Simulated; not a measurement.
bcc Mo, treated with r²SCAN (plane waves, PAW).

A perfect cell of 2 atoms has -9935.1980 eV. A cell of 54 sites with one atom taken out, atoms relaxed at the host's volume, has -263279.6066 eV. Energies are extrapolated to zero smearing.

Defect cell: Settings: plane-wave cutoff 500 eV, 4×4×4 k mesh, Fermi–Dirac smearing 0.1 eV, cell of 54 sites, scalar-relativistic PAW data made under PBE.

Perfect cell: Numerical settings: plane-wave cutoff 500 eV, 12×12×12 k mesh, Fermi–Dirac smearing 0.1 eV, scalar-relativistic PAW data made under PBE.

### Question
Work out the vacancy formation energy, and the share of vacant sites at 2300 K if the formation entropy is left out.

### Answer
E_f = E(53) − 53 × E_bulk per atom = -263279.6066 − 53 × (-9935.1980/2) = 3.14 eV. With k_B T = 0.19820 eV, exp(−3.14/0.19820) = 1e-07. Before relaxation the value is 3.19 eV.

Measured, for comparison: vacancy formation energy 3.12 ± 0.1 eV (midpoint of the printed range, monovacancy, our sources range from 3.12 to 3.60; as tabulated in Byggmästar et al. (2020), arXiv:2006.14365).

The cell is finite, so the vacancy feels its images.

Note: energies are extrapolated to zero smearing, and mesh and cell size move such values by some hundredths of an eV or more.
